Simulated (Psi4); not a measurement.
**C3H4 (propyne): HF/3-21G**

What is the vertical ionisation energy of C3H4 (propyne) at HF/3-21G? 

The calculation is run with Psi4 1.11.

4 further runs of the same task are left out: 2 that didn't finish, 2 set aside as unsound or not needed.

**Measured values to compare with.**

NIST CCCBDB quotes, for the gas: dipole moment 0.78 D.

The results are compared with them further down.

### Step 1. Starting point

The species is C3H4 (7 atoms), meant as a singlet with charge 0. SMILES: `C#CC`. The shape is that of a PBE0-D4/def2-TZVP optimisation.

Bond lengths: C1–C2 1.200 Å, C2–C3 1.449 Å, C1–H4 1.064 Å, C3–H5 1.093 Å, C3–H6 1.093 Å, C3–H7 1.093 Å. Angles: C1–C2–C3 180.0°, C2–C1–H4 180.0°, C2–C3–H5 110.9°, C2–C3–H6 110.9°, C2–C3–H7 110.9°, H5–C3–H6 108.0°, H5–C3–H7 108.0°, H6–C3–H7 108.0°.

### Step 2. Energy and gradient at HF/3-21G

calc.py

```python
import psi4

psi4.set_memory('1600 MB')
psi4.set_num_threads(1)
psi4.core.set_output_file('c3h4.out', False)

geom = psi4.geometry("""
0 1
C     -2.54582014    -1.26530392    -1.49658750
C     -0.74895515    -0.37225715    -0.44051406
C      1.42131971     0.70636073     0.83559910
H     -4.13899154    -2.05691019    -2.43343813
H      2.38337928     2.07280279    -0.37671690
H      0.84975315     1.67773665     2.56537880
H      2.77935249    -0.76242890     1.34627869
units au
symmetry c1
""")

psi4.set_options({
    'puream': True,
    'e_convergence': 1e-09,
    'd_convergence': 1e-08,
    'scf_type': 'pk',
})

e, wfn = psi4.gradient('hf/3-21G', return_wfn=True)
psi4.oeprop(wfn, 'WIBERG_LOWDIN_INDICES', 'LOWDIN_CHARGES', 'QUADRUPOLE')
print('gradient / Eh bohr^-1')
print(e.np.round(6))
print(f'energy = {wfn.energy():.10f} Eh')
```

Command:

```
$ python calc.py
```

c3h4.out:

```text
gradient() will perform analytic gradient computation.

   => Loading Basis Set <=

    Name: 3-21G
    Role: ORBITAL
    Keyword: BASIS

         ---------------------------------------------------------
                                   SCF
                              RHF Reference
                        1 Threads,   1525 MiB Core
         ---------------------------------------------------------

  ==> Geometry <==

    Molecular point group: c1
    Full point group: C1

    Geometry (in Bohr), charge = 0, multiplicity = 1:

       Center              X                  Y                   Z               Mass
    ------------   -----------------  -----------------  -----------------  -----------------
         C           -2.031389847514    -1.009606077954    -1.194126482527    12.000000000000
         C           -0.234524857514    -0.116559307954    -0.138053042527    12.000000000000
         C            1.935750002486     0.962058572046     1.138060117473    12.000000000000
         H           -3.624561247514    -1.801212347954    -2.130977112527     1.007825032230
         H            2.897809572486     2.328500632046    -0.074255882527     1.007825032230
         H            1.364183442486     1.933434492046     2.867839817473     1.007825032230
         H            3.293782782486    -0.506731057954     1.648739707473     1.007825032230

  Running in c1 symmetry.

  Rotational constants: A =      5.35043  B =      0.28833  C =      0.28833 [cm^-1]
  Rotational constants: A = 160401.93052  B =   8643.99565  C =   8643.99369 [MHz]
  Nuclear repulsion =   58.945343807436508

  Charge       = 0
  Multiplicity = 1
  Electrons    = 22
  Nalpha       = 11
  Nbeta        = 11

  ==> Algorithm <==

  SCF Algorithm Type is PK.
  DIIS enabled.
  MOM disabled.
  Fractional occupation disabled.
  Guess Type is SAD.
  Energy threshold   = 1.00e-09
  Density threshold  = 1.00e-08
  Integral threshold = 1.00e-12

  ==> Primary Basis <==

  Basis Set: 3-21G
    Blend: 3-21G
    Number of shells: 23
    Number of basis functions: 35
    Number of Cartesian functions: 35
    Spherical Harmonics?: true
    Max angular momentum: 1

  ==> Integral Setup <==

  Using in-core PK algorithm.
   Calculation information:
      Number of atoms:                   7
      Number of AO shells:              23
      Number of primitives:             39
      Number of atomic orbitals:        35
      Number of basis functions:        35

      Integral cutoff                 1.00e-12
      Number of threads:                 1

  Performing in-core PK
  Using 397530 doubles for integral storage.
  We computed 35837 shell quartets total.
  Whereas there are 38226 unique shell quartets.

  ==> DiskJK: Disk-Based J/K Matrices <==

    J tasked:                  Yes
    K tasked:                  Yes
    wK tasked:                  No
    Memory [MiB]:             1144
    Schwarz Cutoff:          1E-12

  Minimum eigenvalue in the overlap matrix is 1.2108853700E-03.
  Reciprocal condition number of the overlap matrix is 2.8969092023E-04.
    Using symmetric orthogonalization.

  ==> Pre-Iterations <==

  SCF Guess: Superposition of Atomic Densities via on-the-fly atomic UHF (no occupation information).

   -------------------------
    Irrep   Nso     Nmo
   -------------------------
     A         35      35
   -------------------------
    Total      35      35
   -------------------------

  ==> Iterations <==

                        Total Energy        Delta E     RMS |[F,P]|

   @RHF iter SAD:  -114.35111248081884   -1.14351e+02   0.00000e+00
   @RHF iter   1:  -115.18338725719613   -8.32275e-01   6.90868e-03 ADIIS/DIIS
   @RHF iter   2:  -115.22114192247575   -3.77547e-02   2.11351e-03 ADIIS/DIIS
   @RHF iter   3:  -115.22426123622867   -3.11931e-03   5.36973e-04 ADIIS/DIIS
   @RHF iter   4:  -115.22458624092846   -3.25005e-04   3.00464e-04 ADIIS/DIIS
   @RHF iter   5:  -115.22464529240972   -5.90515e-05   4.55806e-05 DIIS
   @RHF iter   6:  -115.22464778352506   -2.49112e-06   8.54498e-06 DIIS
   @RHF iter   7:  -115.22464783693852   -5.34135e-08   2.34939e-06 DIIS
   @RHF iter   8:  -115.22464784366154   -6.72303e-09   3.02674e-07 DIIS
   @RHF iter   9:  -115.22464784378218   -1.20636e-10   4.00138e-08 DIIS
   @RHF iter  10:  -115.22464784378371   -1.53477e-12   3.92732e-09 DIIS
  Energy and wave function converged.

  ==> Post-Iterations <==

    Orbital Energies [Eh]
    ---------------------

    Doubly Occupied:

       1A    -11.189877     2A    -11.180115     3A    -11.164062
       4A     -1.057381     5A     -0.961527     6A     -0.711387
       7A     -0.623089     8A     -0.590223     9A     -0.590222
      10A     -0.383104    11A     -0.383104

    Virtual:

      12A      0.227283    13A      0.227285    14A      0.286842
      15A      0.307196    16A      0.368190    17A      0.368195
      18A      0.445545    19A      0.693690    20A      0.909725
      21A      0.944132    22A      0.944133    23A      1.046507
      24A      1.046512    25A      1.168212    26A      1.168217
      27A      1.262113    28A      1.301798    29A      1.324549
      30A      1.324552    31A      1.394543    32A      1.544869
      33A      1.698278    34A      2.306744    35A      2.362190

    Final Occupation by Irrep:
              A
    DOCC [    11 ]
    NA   [    11 ]
    NB   [    11 ]

  @RHF Final Energy:  -115.22464784378371

   => Energetics <=

    Nuclear Repulsion Energy =             58.9453438074365081
    One-Electron Energy =                -270.6718006617246033
    Two-Electron Energy =                  96.5018090105043882
    Total Energy =                       -115.2246478437837141

Computation Completed

Properties will be evaluated at   0.000000,   0.000000,   0.000000 [a0]

Properties computed using the SCF density matrix

 Multipole Moments:

 ------------------------------------------------------------------------------------
     Multipole            Electronic (a.u.)      Nuclear  (a.u.)        Total (a.u.)
 ------------------------------------------------------------------------------------

 L = 1.  Multiply by 2.5417464519 to convert [e a0] to [Debye]
 Dipole X            :         -1.7346150            1.9502263            0.2156113
 Dipole Y            :         -0.8621426            0.9693508            0.1072082
 Dipole Z            :         -1.0198851            1.1466301            0.1267450
 Magnitude           :                                                    0.2721142

 ------------------------------------------------------------------------------------

	total time  =          1 seconds =       0.02 minutes

         ------------------------------------------------------------
                                   SCF GRAD
         ------------------------------------------------------------

  ==> Geometry <==

    Molecular point group: c1
    Full point group: C1

    Geometry (in Bohr), charge = 0, multiplicity = 1:

       Center              X                  Y                   Z               Mass
    ------------   -----------------  -----------------  -----------------  -----------------
         C           -2.031389847514    -1.009606077954    -1.194126482527    12.000000000000
         C           -0.234524857514    -0.116559307954    -0.138053042527    12.000000000000
         C            1.935750002486     0.962058572046     1.138060117473    12.000000000000
         H           -3.624561247514    -1.801212347954    -2.130977112527     1.007825032230
         H            2.897809572486     2.328500632046    -0.074255882527     1.007825032230
         H            1.364183442486     1.933434492046     2.867839817473     1.007825032230
         H            3.293782782486    -0.506731057954     1.648739707473     1.007825032230

  Nuclear repulsion =   58.945343807436508

  ==> Basis Set <==

  Basis Set: 3-21G
    Blend: 3-21G
    Number of shells: 23
    Number of basis functions: 35
    Number of Cartesian functions: 35
    Spherical Harmonics?: true
    Max angular momentum: 1

  ==> DirectJKGrad: Integral-Direct SCF Gradients <==

    Gradient:                    1
    J tasked:                  Yes
    K tasked:                  Yes
    wK tasked:                  No
    Integrals threads:           1
    Schwarz Cutoff:          1E-12

  -Total Gradient:
     Atom            X                  Y                   Z
    ------   -----------------  -----------------  -----------------
       1       -0.012712709214    -0.006327407528    -0.007442255881
       2        0.029445569605     0.014637589360     0.017282247767
       3       -0.013468508945    -0.006695606055    -0.007909786590
       4       -0.008800283835    -0.004368105204    -0.005184118098
       5        0.002836494595     0.003732700290    -0.002980256412
       6       -0.001170480038     0.002698172925     0.004709630421
       7        0.003869917831    -0.003677343788     0.001524538793

	total time  =          0 seconds =       0.00 minutes

Properties will be evaluated at   0.000000,   0.000000,   0.000000 [a0]
OEProp: No title given, name of density matrix used for the following properties is 'SCF density'

 Multipole Moments:

 ------------------------------------------------------------------------------------
     Multipole            Electronic (a.u.)      Nuclear  (a.u.)        Total (a.u.)
 ------------------------------------------------------------------------------------

 L = 1.  Multiply by 2.5417464519 to convert [e a0] to [Debye]
 Dipole X            :         -1.7346150            1.9502263            0.2156113
 Dipole Y            :         -0.8621426            0.9693508            0.1072082
 Dipole Z            :         -1.0198851            1.1466301            0.1267450
 Magnitude           :                                                    0.2721142

 L = 2.  Multiply by 1.3450342976 to convert [e a0^2] to [Debye ang]
 Quadrupole XX       :        -93.6434717           81.8167942          -11.8266775
 Quadrupole XY       :        -36.4173703           37.8879200            1.4705497
 Quadrupole XZ       :        -43.0781810           44.8182067            1.7400256
 Quadrupole YY       :        -38.4671237           24.4119096          -14.0552141
 Quadrupole YZ       :        -21.4095079           22.2741655            0.8646576
 Quadrupole ZZ       :        -45.6933498           31.9304904          -13.7628594
 Traceless XX        :        -34.3754900           35.7637295            1.3882395
 Traceless YY        :         20.8008580          -21.6411551           -0.8402971
 Traceless ZZ        :         13.5746320          -14.1225743           -0.5479424

 ------------------------------------------------------------------------------------
  Lowdin Charges: (a.u.)
   Center  Symbol    Alpha    Beta     Spin     Total
       1     C     3.10019  3.10019  0.00000 -0.20038
       2     C     3.02669  3.02669  0.00000 -0.05338
       3     C     3.12188  3.12188  0.00000 -0.24375
       4     H     0.42652  0.42652  0.00000  0.14696
       5     H     0.44158  0.44158  0.00000  0.11685
       6     H     0.44157  0.44157  0.00000  0.11685
       7     H     0.44158  0.44158  0.00000  0.11685

  Total alpha = 11.00000, Total beta = 11.00000, Total charge =  0.00000

  Wiberg Bond Indices using Orthogonal Lowdin Orbitals:

  Irrep: 1 Size: 7 x 7

                 1                   2                   3                   4                   5

    1     0.00000000000000     2.98811682946570     0.07355102763041     0.93126587866947     0.02622838959310
    2     2.98811682946570     0.00000000000000     1.07571225513127     0.05491513972182     0.01707624349548
    3     0.07355102763041     1.07571225513127     0.00000000000000     0.00747920630986     0.94806401307138
    4     0.93126587866947     0.05491513972182     0.00747920630986     0.00000000000000     0.00004944699797
    5     0.02622838959310     0.01707624349548     0.94806401307138     0.00004944699797     0.00000000000000
    6     0.02623003679698     0.01707651290522     0.94806162401153     0.00004946252813     0.00634357844646
    7     0.02622891262636     0.01707680012968     0.94806275971629     0.00004946214346     0.00634360548283

                 6                   7

    1     0.02623003679698     0.02622891262636
    2     0.01707651290522     0.01707680012968
    3     0.94806162401153     0.94806275971629
    4     0.00004946252813     0.00004946214346
    5     0.00634357844646     0.00634360548283
    6     0.00000000000000     0.00634368822117
    7     0.00634368822117     0.00000000000000

  Atomic Valences:

 #  #
 Irrep: 1
      1:    4.071621074782031
      2:    4.169973780849168
      3:    4.000930885870750
      4:    0.993808596370703
      5:    1.004105277087224
      6:    1.004104902909491
      7:    1.004105228319778
```

The script printed:

```text
gradient / Eh bohr^-1
[[-0.012713 -0.006327 -0.007442]
 [ 0.029446  0.014638  0.017282]
 [-0.013469 -0.006696 -0.00791 ]
 [-0.0088   -0.004368 -0.005184]
 [ 0.002836  0.003733 -0.00298 ]
 [-0.00117   0.002698  0.00471 ]
 [ 0.00387  -0.003677  0.001525]]
energy = -115.2246478438 Eh
```

It took 2.8 s on 1 thread of Intel Xeon at 2.70GHz, shared host; peak memory 0.18 GiB.

[end of part 1 of 2]
